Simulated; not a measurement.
**LiH2+ (singlet): B2PLYP, RKS PBE0, RPA-PBE over a scan of the scale of all distances, cc-pVQZ**

Aim: run LiH2+ (singlet) with these functionals over a scan of the scale of all distances, and hold them against the top wave-function level at the same points.

Method: cc-pVQZ, all electrons in the functionals, frozen cores in the correlation of double hybrids and RPA; program: unnamed code, Gaussian basis.

The runs, in order: B2PLYP, RKS PBE0, RPA-PBE, at 0.864; 1.000; 1.119; 1.295; 1.490; 1.763; 2.038; 2.440 (not every functional at every point).

22 further runs of the same task are left out: 19 that didn't finish, 3 set aside as unsound or not needed. Runs told in other sessions of the task aren't counted.

### 1 The geometry

The geometry derives from a PBE0/def2-TZVP stationary point (not a proven minimum). All distances are scaled together.

3 atoms, charge 1, spin multiplicity 1.

Atoms are counted from 1 here; the program's logs count them from 0.

Bond lengths: Li1–H2 1.990 Å, Li1–H3 1.990 Å, H2–H3 0.754 Å. Angles: H2–Li1–H3 21.8°, Li1–H2–H3 79.1°, Li1–H3–H2 79.1°.

No dispersion term is added.

The geometry shown and the zero of energy belong to the point 1.000. The yardstick, UCCSD(T), and other wave-function levels (R restricted, U unrestricted, valence and pair active spaces) come from earlier runs.

### 2 B2PLYP, 0.864

Contents of in.yaml:

```yaml
crystal:
  periodic: [false, false, false]
  atoms:
    - {symbol: Li, position_ang: [0.000000, 0.000000, -0.379928]}
    - {symbol: H, position_ang: [0.000000, 0.325829, 1.308154]}
    - {symbol: H, position_ang: [0.000000, -0.325829, 1.308154]}
basis:
  gaussian: {orbitals: cc-pVQZ}
total_charge: 1
hamiltonian: {xc: {name: B2PLYP}}
correlation: {electrons: outside_noble_gas}
```

The run is started by

```
> dft run in.yaml --threads 1 --pin off --events-out ev --progress --plain --max-ram 2393MiB
```

What it wrote:

```text
Functional definition: B2PLYP
  name "B2PLYP"
  cite "Grimme, J. Chem. Phys. 124, 034108 (2006) doi:10.1063/1.2148954"
  cite "Becke, Phys. Rev. A 38, 3098 (1988) doi:10.1103/PhysRevA.38.3098"
  cite "Lee, Yang & Parr, Phys. Rev. B 37, 785 (1988) doi:10.1103/PhysRevB.37.785"
  parameter a = 0.53
  parameter c = 0.27
  exchange = (1 - a)*b88_x + a*exact_x
  correlation = (1 - c)*lyp_c + c*(mp2_os + mp2_ss)
636 factors; integrals over basis functions are off by at most 9.8e-4 eV
mean field evaluation 1: about -228.9926 eV, gradient 1.1e1 eV
mean field evaluation 2: about -228.9932 eV, gradient 1.1e1 eV
mean field evaluation 4: about -229.3531 eV, gradient 6.0e-2 eV
mean field evaluation 8: about -229.3531 eV, gradient 3.1e-4 eV
mean field -229.35307610 eV, -8.4285700855 hartree, gradient 3.8e-6 eV, S^2 0.000000; 0 other end points of the search recorded, 0 dependent functions left out
1 core orbitals not correlated: weight in the atoms' cores, before any rotation towards them, 1.000 or more for the frozen orbitals, at most 0.000 for the correlated occupied ones
reference -229.35315204 eV, -8.4285728765 hartree; 1, 1 occupied and 113, 113 virtual orbitals, 636 factors
second order -1.04843639 eV of doubles, -0.00000000 eV of singles
Total energy: -229.63622987 eV, -8.4389757946 hartree
```

Run time: 1.5 s. Hardware: 1 thread of Intel Xeon at 2.60GHz, shared host.

### 3 B2PLYP, 1.000

Contents of in.yaml:

```yaml
crystal:
  periodic: [false, false, false]
  atoms:
    - {symbol: Li, position_ang: [0.000000, 0.000000, -0.439732]}
    - {symbol: H, position_ang: [0.000000, 0.377117, 1.514067]}
    - {symbol: H, position_ang: [0.000000, -0.377117, 1.514067]}
basis:
  gaussian: {orbitals: cc-pVQZ}
total_charge: 1
hamiltonian: {xc: {name: B2PLYP}}
correlation: {electrons: outside_noble_gas}
```

Launched as before.

What it wrote, shortened:

```text
Functional definition: B2PLYP
  name "B2PLYP"
  cite "Grimme, J. Chem. Phys. 124, 034108 (2006) doi:10.1063/1.2148954"
  cite "Becke, Phys. Rev. A 38, 3098 (1988) doi:10.1103/PhysRevA.38.3098"
  cite "Lee, Yang & Parr, Phys. Rev. B 37, 785 (1988) doi:10.1103/PhysRevB.37.785"
[...]
636 factors; integrals over basis functions are off by at most 1.3e-3 eV
[...]
mean field -229.63995381 eV, -8.4391126469 hartree, gradient 3.6e-6 eV, S^2 0.000000; 0 other end points of the search recorded, 0 dependent functions left out
1 core orbitals not correlated: weight in the atoms' cores, before any rotation towards them, 1.000 or more for the frozen orbitals, at most 0.000 for the correlated occupied ones
reference -229.64003484 eV, -8.4391156247 hartree; 1, 1 occupied and 113, 113 virtual orbitals, 636 factors
second order -1.06772373 eV of doubles, -0.00000000 eV of singles
Total energy: -229.92832025 eV, -8.4497099180 hartree
```

Run time: 1.4 s. Hardware: 1 thread of Intel Xeon at 2.60GHz, shared host.

### 4 B2PLYP, 1.119

Contents of in.yaml:

```yaml
crystal:
  periodic: [false, false, false]
  atoms:
    - {symbol: Li, position_ang: [0.000000, 0.000000, -0.492060]}
    - {symbol: H, position_ang: [0.000000, 0.421994, 1.694241]}
    - {symbol: H, position_ang: [0.000000, -0.421994, 1.694241]}
basis:
  gaussian: {orbitals: cc-pVQZ}
total_charge: 1
hamiltonian: {xc: {name: B2PLYP}}
correlation: {electrons: outside_noble_gas}
```

The command is unchanged.

What it wrote, shortened:

```text
Functional definition: B2PLYP
  name "B2PLYP"
  cite "Grimme, J. Chem. Phys. 124, 034108 (2006) doi:10.1063/1.2148954"
  cite "Becke, Phys. Rev. A 38, 3098 (1988) doi:10.1103/PhysRevA.38.3098"
  cite "Lee, Yang & Parr, Phys. Rev. B 37, 785 (1988) doi:10.1103/PhysRevB.37.785"
[...]
636 factors; integrals over basis functions are off by at most 1.3e-3 eV
[...]
mean field -229.48016197 eV, -8.4332404053 hartree, gradient 1.9e-6 eV, S^2 0.000000; 0 other end points of the search recorded, 0 dependent functions left out
1 core orbitals not correlated: weight in the atoms' cores, before any rotation towards them, 1.000 or more for the frozen orbitals, at most 0.000 for the correlated occupied ones
reference -229.48024796 eV, -8.4332435653 hartree; 1, 1 occupied and 113, 113 virtual orbitals, 636 factors
second order -1.09086733 eV of doubles, -0.00000000 eV of singles
Total energy: -229.77478214 eV, -8.4440674968 hartree
```

Run time: 1.4 s. Hardware: 1 thread of Intel Xeon at 2.60GHz, shared host.

From 1.000: +14.8 kJ/mol.

### 5 B2PLYP, 1.295

Contents of in.yaml:

```yaml
crystal:
  periodic: [false, false, false]
  atoms:
    - {symbol: Li, position_ang: [0.000000, 0.000000, -0.569453]}
    - {symbol: H, position_ang: [0.000000, 0.488367, 1.960717]}
    - {symbol: H, position_ang: [0.000000, -0.488367, 1.960717]}
basis:
  gaussian: {orbitals: cc-pVQZ}
total_charge: 1
hamiltonian: {xc: {name: B2PLYP}}
correlation: {electrons: outside_noble_gas}
```

Same command.

What it wrote, shortened:

```text
Functional definition: B2PLYP
  name "B2PLYP"
  cite "Grimme, J. Chem. Phys. 124, 034108 (2006) doi:10.1063/1.2148954"
  cite "Becke, Phys. Rev. A 38, 3098 (1988) doi:10.1103/PhysRevA.38.3098"
  cite "Lee, Yang & Parr, Phys. Rev. B 37, 785 (1988) doi:10.1103/PhysRevB.37.785"
[...]
641 factors; integrals over basis functions are off by at most 1.1e-3 eV
[...]
mean field -228.92582462 eV, -8.4128688834 hartree, gradient 1.8e-6 eV, S^2 0.000000; 0 other end points of the search recorded, 0 dependent functions left out
1 core orbitals not correlated: weight in the atoms' cores, before any rotation towards them, 1.000 or more for the frozen orbitals, at most 0.000 for the correlated occupied ones
reference -228.92592216 eV, -8.4128724677 hartree; 1, 1 occupied and 113, 113 virtual orbitals, 641 factors
second order -1.13770789 eV of doubles, -0.00000000 eV of singles
Total energy: -229.23310329 eV, -8.4241611660 hartree
```

Wall time 1.4 s (1 thread of Intel Xeon at 2.60GHz, shared host).

From 1.000: +67.1 kJ/mol.

### 6 B2PLYP, 1.490

Contents of in.yaml:

```yaml
crystal:
  periodic: [false, false, false]
  atoms:
    - {symbol: Li, position_ang: [0.000000, 0.000000, -0.655200]}
    - {symbol: H, position_ang: [0.000000, 0.561904, 2.255960]}
    - {symbol: H, position_ang: [0.000000, -0.561904, 2.255960]}
basis:
  gaussian: {orbitals: cc-pVQZ}
total_charge: 1
hamiltonian: {xc: {name: B2PLYP}}
correlation: {electrons: outside_noble_gas}
```

Launched as before.

What it wrote, shortened:

```text
Functional definition: B2PLYP
  name "B2PLYP"
  cite "Grimme, J. Chem. Phys. 124, 034108 (2006) doi:10.1063/1.2148954"
  cite "Becke, Phys. Rev. A 38, 3098 (1988) doi:10.1103/PhysRevA.38.3098"
  cite "Lee, Yang & Parr, Phys. Rev. B 37, 785 (1988) doi:10.1103/PhysRevB.37.785"
[...]
639 factors; integrals over basis functions are off by at most 9.4e-4 eV
[...]
mean field -228.14366186 eV, -8.3841249321 hartree, gradient 1.3e-6 eV, S^2 0.000000; 0 other end points of the search recorded, 0 dependent functions left out
1 core orbitals not correlated: weight in the atoms' cores, before any rotation towards them, 1.000 or more for the frozen orbitals, at most 0.000 for the correlated occupied ones
reference -228.14376916 eV, -8.3841288751 hartree; 1, 1 occupied and 113, 113 virtual orbitals, 639 factors
second order -1.20995400 eV of doubles, -0.00000000 eV of singles
Total energy: -228.47045674 eV, -8.3961344223 hartree
```

Run time: 1.4 s. Hardware: 1 thread of Intel Xeon at 2.60GHz, shared host.

From 1.000: +140.7 kJ/mol.

### 7 B2PLYP, 1.763

Contents of in.yaml:

```yaml
crystal:
  periodic: [false, false, false]
  atoms:
    - {symbol: Li, position_ang: [0.000000, 0.000000, -0.775247]}
    - {symbol: H, position_ang: [0.000000, 0.664857, 2.669301]}
    - {symbol: H, position_ang: [0.000000, -0.664857, 2.669301]}
basis:
  gaussian: {orbitals: cc-pVQZ}
total_charge: 1
magnetization: {spin_polarized: true, initial_magnetization: 0}
hamiltonian: {xc: {name: B2PLYP}}
correlation: {electrons: outside_noble_gas}
```

Same command.

What it wrote, shortened:

```text
Functional definition: B2PLYP
  name "B2PLYP"
  cite "Grimme, J. Chem. Phys. 124, 034108 (2006) doi:10.1063/1.2148954"
  cite "Becke, Phys. Rev. A 38, 3098 (1988) doi:10.1103/PhysRevA.38.3098"
  cite "Lee, Yang & Parr, Phys. Rev. B 37, 785 (1988) doi:10.1103/PhysRevB.37.785"
[...]
637 factors; integrals over basis functions are off by at most 1.3e-3 eV
[...]
mean field -227.01934770 eV, -8.3428071489 hartree, gradient 1.3e-6 eV, S^2 0.000000; 2 other end points of the search recorded, 0 dependent functions left out
1 core orbitals not correlated: weight in the atoms' cores, before any rotation towards them, 1.000 or more for the frozen orbitals, at most 0.000 for the correlated occupied ones
reference -227.01946336 eV, -8.3428113991 hartree; 1, 1 occupied and 113, 113 virtual orbitals, 637 factors
second order -1.35244749 eV of doubles, -0.00000000 eV of singles
Total energy: -227.38462418 eV, -8.3562308118 hartree
```

It took 2.9 s on 1 thread of Intel Xeon at 2.60GHz, shared host.

From the report: ⟨S²⟩ of the determinant 0.000 (pure singlet: 0.00).

From 1.000: +245.4 kJ/mol.

### 8 B2PLYP, 2.038

Contents of in.yaml:

```yaml
crystal:
  periodic: [false, false, false]
  atoms:
    - {symbol: Li, position_ang: [0.000000, 0.000000, -0.896173]}
    - {symbol: H, position_ang: [0.000000, 0.768564, 3.085669]}
    - {symbol: H, position_ang: [0.000000, -0.768564, 3.085669]}
basis:
  gaussian: {orbitals: cc-pVQZ}
total_charge: 1
magnetization: {spin_polarized: true, initial_magnetization: 0}
hamiltonian: {xc: {name: B2PLYP}}
correlation: {electrons: outside_noble_gas}
```

The command is unchanged.

What it wrote, shortened:

```text
Functional definition: B2PLYP
  name "B2PLYP"
  cite "Grimme, J. Chem. Phys. 124, 034108 (2006) doi:10.1063/1.2148954"
  cite "Becke, Phys. Rev. A 38, 3098 (1988) doi:10.1103/PhysRevA.38.3098"
  cite "Lee, Yang & Parr, Phys. Rev. B 37, 785 (1988) doi:10.1103/PhysRevB.37.785"
[...]
635 factors; integrals over basis functions are off by at most 1.5e-3 eV
[...]
mean field -226.10401864 eV, -8.3091694263 hartree, gradient 2.7e-6 eV, S^2 0.321784; 3 other end points of the search recorded, 0 dependent functions left out
1 core orbitals not correlated: weight in the atoms' cores, before any rotation towards them, 1.000 or more for the frozen orbitals, at most 0.000 for the correlated occupied ones
reference -226.10413881 eV, -8.3091738425 hartree; 1, 1 occupied and 113, 113 virtual orbitals, 635 factors
second order -0.83001907 eV of doubles, -0.00000000 eV of singles
Total energy: -226.32824396 eV, -8.3174095548 hartree
```

It took 3.3 s on 1 thread of Intel Xeon at 2.60GHz, shared host.

From the report: ⟨S²⟩ of the determinant 0.322 (pure singlet: 0.00).

From 1.000: +347.4 kJ/mol.

### 9 B2PLYP, 2.440

Contents of in.yaml:

```yaml
crystal:
  periodic: [false, false, false]
  atoms:
    - {symbol: Li, position_ang: [0.000000, 0.000000, -1.072945]}
    - {symbol: H, position_ang: [0.000000, 0.920165, 3.694324]}
    - {symbol: H, position_ang: [0.000000, -0.920165, 3.694324]}
basis:
  gaussian: {orbitals: cc-pVQZ}
total_charge: 1
magnetization: {spin_polarized: true, initial_magnetization: 0}
hamiltonian: {xc: {name: B2PLYP}}
correlation: {electrons: outside_noble_gas}
```

Same command.

What it wrote, shortened:

```text
Functional definition: B2PLYP
  name "B2PLYP"
  cite "Grimme, J. Chem. Phys. 124, 034108 (2006) doi:10.1063/1.2148954"
  cite "Becke, Phys. Rev. A 38, 3098 (1988) doi:10.1103/PhysRevA.38.3098"
  cite "Lee, Yang & Parr, Phys. Rev. B 37, 785 (1988) doi:10.1103/PhysRevB.37.785"
[...]
631 factors; integrals over basis functions are off by at most 1.0e-3 eV
[...]
mean field -225.41824483 eV, -8.2839677035 hartree, gradient 1.3e-6 eV, S^2 0.705367; 4 other end points of the search recorded, 0 dependent functions left out
1 core orbitals not correlated: weight in the atoms' cores, before any rotation towards them, 1.000 or more for the frozen orbitals, at most 0.000 for the correlated occupied ones
reference -225.41837875 eV, -8.2839726251 hartree; 1, 1 occupied and 113, 113 virtual orbitals, 631 factors
second order -0.28336194 eV of doubles, -0.00000000 eV of singles
Total energy: -225.49488648 eV, -8.2867842322 hartree
```

Wall time 3.7 s (1 thread of Intel Xeon at 2.60GHz, shared host).

From the report: ⟨S²⟩ of the determinant 0.705 (pure singlet: 0.00). The determinant of B2PLYP (⟨S²⟩ 0.71) is far from a pure spin state, so its energy mixes those of several spin states; that is harmless only where they are near-degenerate.

From 1.000: +427.8 kJ/mol.

### 10 RKS PBE0, 1.763

Contents of in.yaml:

```yaml
crystal:
  periodic: [false, false, false]
  atoms:
    - {symbol: Li, position_ang: [0.000000, 0.000000, -0.775247]}
    - {symbol: H, position_ang: [0.000000, 0.664857, 2.669301]}
    - {symbol: H, position_ang: [0.000000, -0.664857, 2.669301]}
basis:
  gaussian: {orbitals: cc-pVQZ}
total_charge: 1
hamiltonian: {xc: {name: PBE0}}
```

The command is unchanged.

What it wrote:

```text
Functional definition: PBE0
  name "PBE0"
  cite "Adamo & Barone, J. Chem. Phys. 110, 6158 (1999) doi:10.1063/1.478522"
  cite "Perdew, Burke & Ernzerhof, Phys. Rev. Lett. 77, 3865 (1996) doi:10.1103/PhysRevLett.77.3865"
  parent pbe
  parameter a = 0.25
  parameter kappa = 0.804
  parameter beta = 0.06672455060314922
  exchange = (1 - a)*pbe_x(kappa = kappa, mu = beta*pi^2/3) + a*exact_x
  correlation = pbe_c(beta = beta)
284 factors; their error is unknown
mean field evaluation 1: about -226.9236 eV, gradient 7.6e0 eV
mean field evaluation 2: about -227.2365 eV, gradient 9.1e-1 eV
mean field evaluation 4: about -227.2319 eV, gradient 2.0e-1 eV
mean field evaluation 8: about -227.2320 eV, gradient 1.2e-4 eV
mean field -227.23196690 eV, -8.3506207603 hartree, gradient 8.0e-6 eV, S^2 0.000000; 0 other end points of the search recorded, 0 dependent functions left out
reference -227.23199101 eV, -8.3506216462 hartree; 2, 2 occupied and 113, 113 virtual orbitals, 284 factors
Total energy: -227.23199101 eV, -8.3506216462 hartree
```

Run time: 0.63 s. Hardware: 1 thread of Intel Xeon at 2.60GHz, shared host.

### 11 RKS PBE0, 2.038

Contents of in.yaml:

```yaml
crystal:
  periodic: [false, false, false]
  atoms:
    - {symbol: Li, position_ang: [0.000000, 0.000000, -0.896173]}
    - {symbol: H, position_ang: [0.000000, 0.768564, 3.085669]}
    - {symbol: H, position_ang: [0.000000, -0.768564, 3.085669]}
basis:
  gaussian: {orbitals: cc-pVQZ}
total_charge: 1
hamiltonian: {xc: {name: PBE0}}
```

The command is unchanged.

What it wrote:

```text
Functional definition: PBE0
  name "PBE0"
  cite "Adamo & Barone, J. Chem. Phys. 110, 6158 (1999) doi:10.1063/1.478522"
  cite "Perdew, Burke & Ernzerhof, Phys. Rev. Lett. 77, 3865 (1996) doi:10.1103/PhysRevLett.77.3865"
  parent pbe
  parameter a = 0.25
  parameter kappa = 0.804
  parameter beta = 0.06672455060314922
  exchange = (1 - a)*pbe_x(kappa = kappa, mu = beta*pi^2/3) + a*exact_x
  correlation = pbe_c(beta = beta)
284 factors; their error is unknown
mean field evaluation 1: about -225.9880 eV, gradient 6.6e0 eV
mean field evaluation 2: about -226.2492 eV, gradient 6.5e-1 eV
mean field evaluation 4: about -226.2422 eV, gradient 2.0e-1 eV
mean field evaluation 8: about -226.2423 eV, gradient 1.7e-4 eV
mean field -226.24233836 eV, -8.3142525821 hartree, gradient 1.3e-5 eV, S^2 0.000000; 0 other end points of the search recorded, 0 dependent functions left out
reference -226.24236400 eV, -8.3142535245 hartree; 2, 2 occupied and 113, 113 virtual orbitals, 284 factors
Total energy: -226.24236400 eV, -8.3142535245 hartree
```

Wall time 0.6 s (1 thread of Intel Xeon at 2.60GHz, shared host).

### 12 RKS PBE0, 2.440

Contents of in.yaml:

```yaml
crystal:
  periodic: [false, false, false]
  atoms:
    - {symbol: Li, position_ang: [0.000000, 0.000000, -1.072945]}
    - {symbol: H, position_ang: [0.000000, 0.920165, 3.694324]}
    - {symbol: H, position_ang: [0.000000, -0.920165, 3.694324]}
basis:
  gaussian: {orbitals: cc-pVQZ}
total_charge: 1
hamiltonian: {xc: {name: PBE0}}
```

Same command.

What it wrote:

```text
Functional definition: PBE0
  name "PBE0"
  cite "Adamo & Barone, J. Chem. Phys. 110, 6158 (1999) doi:10.1063/1.478522"
  cite "Perdew, Burke & Ernzerhof, Phys. Rev. Lett. 77, 3865 (1996) doi:10.1103/PhysRevLett.77.3865"
  parent pbe
  parameter a = 0.25
  parameter kappa = 0.804
  parameter beta = 0.06672455060314922
  exchange = (1 - a)*pbe_x(kappa = kappa, mu = beta*pi^2/3) + a*exact_x
  correlation = pbe_c(beta = beta)
284 factors; their error is unknown
mean field evaluation 1: about -224.8463 eV, gradient 5.6e0 eV
mean field evaluation 2: about -225.0513 eV, gradient 4.2e-1 eV
mean field evaluation 4: about -225.0424 eV, gradient 2.3e-1 eV
mean field evaluation 8: about -225.0425 eV, gradient 1.6e-4 eV
mean field -225.04254812 eV, -8.2701611039 hartree, gradient 4.7e-6 eV, S^2 0.000000; 0 other end points of the search recorded, 0 dependent functions left out
reference -225.04258006 eV, -8.2701622779 hartree; 2, 2 occupied and 113, 113 virtual orbitals, 284 factors
Total energy: -225.04258006 eV, -8.2701622779 hartree
```

It took 0.66 s on 1 thread of Intel Xeon at 2.60GHz, shared host.

### 13 RPA-PBE, 0.864

Contents of in.yaml:

```yaml
crystal:
  periodic: [false, false, false]
  atoms:
    - {symbol: Li, position_ang: [0.000000, 0.000000, -0.379928]}
    - {symbol: H, position_ang: [0.000000, 0.325829, 1.308154]}
    - {symbol: H, position_ang: [0.000000, -0.325829, 1.308154]}
basis:
  gaussian: {orbitals: cc-pVQZ}
total_charge: 1
hamiltonian: {xc: {name: PBE}}
correlation: {method: rpa, electrons: outside_noble_gas}
```

Launched as before.

What it wrote:

```text
Functional definition: PBE
  name "PBE"
  cite "Perdew, Burke & Ernzerhof, Phys. Rev. Lett. 77, 3865 (1996) doi:10.1103/PhysRevLett.77.3865"
  parent pbe
  parameter kappa = 0.804
  parameter beta = 0.06672455060314922
  exchange = pbe_x(kappa = kappa, mu = beta*pi^2/3)
  correlation = pbe_c(beta = beta)
636 factors; integrals over basis functions are off by at most 9.8e-4 eV
mean field evaluation 1: about -228.0052 eV, gradient 1.9e1 eV
mean field evaluation 2: about -228.0067 eV, gradient 1.9e1 eV
mean field evaluation 4: about -229.1535 eV, gradient 2.5e-1 eV
mean field evaluation 8: about -229.1537 eV, gradient 1.5e-3 eV
mean field -229.15370849 eV, -8.4212434611 hartree, gradient 3.2e-7 eV, S^2 0.000000; 0 other end points of the search recorded, 0 dependent functions left out
1 core orbitals not correlated: weight in the atoms' cores, before any rotation towards them, 1.000 or more for the frozen orbitals, at most 0.000 for the correlated occupied ones
reference -227.66156145 eV, -8.3664080689 hartree; 1, 1 occupied and 113, 113 virtual orbitals, 636 factors
Total energy: -229.78152241 eV, -8.4443151971 hartree
```

Wall time 1.4 s (1 thread of Intel Xeon at 2.60GHz, shared host).

### 14 RPA-PBE, 1.000

Contents of in.yaml:

```yaml
crystal:
  periodic: [false, false, false]
  atoms:
    - {symbol: Li, position_ang: [0.000000, 0.000000, -0.439732]}
    - {symbol: H, position_ang: [0.000000, 0.377117, 1.514067]}
    - {symbol: H, position_ang: [0.000000, -0.377117, 1.514067]}
basis:
  gaussian: {orbitals: cc-pVQZ}
total_charge: 1
hamiltonian: {xc: {name: PBE}}
correlation: {method: rpa, electrons: outside_noble_gas}
```

The command is unchanged.

What it wrote:

```text
Functional definition: PBE
  name "PBE"
  cite "Perdew, Burke & Ernzerhof, Phys. Rev. Lett. 77, 3865 (1996) doi:10.1103/PhysRevLett.77.3865"
  parent pbe
  parameter kappa = 0.804
  parameter beta = 0.06672455060314922
  exchange = pbe_x(kappa = kappa, mu = beta*pi^2/3)
  correlation = pbe_c(beta = beta)
636 factors; integrals over basis functions are off by at most 1.3e-3 eV
mean field evaluation 1: about -228.4753 eV, gradient 1.7e1 eV
mean field evaluation 2: about -228.4751 eV, gradient 1.7e1 eV
mean field evaluation 4: about -229.4924 eV, gradient 2.7e-1 eV
mean field evaluation 8: about -229.4926 eV, gradient 1.6e-3 eV
mean field -229.49261563 eV, -8.4336980686 hartree, gradient 6.9e-6 eV, S^2 0.000000; 0 other end points of the search recorded, 0 dependent functions left out
1 core orbitals not correlated: weight in the atoms' cores, before any rotation towards them, 1.000 or more for the frozen orbitals, at most 0.000 for the correlated occupied ones
reference -227.94939176 eV, -8.3769856375 hartree; 1, 1 occupied and 113, 113 virtual orbitals, 636 factors
Total energy: -230.10197215 eV, -8.4560915077 hartree
```

Run time: 1.4 s. Hardware: 1 thread of Intel Xeon at 2.60GHz, shared host.

(Part 1 of 2 ends here.)
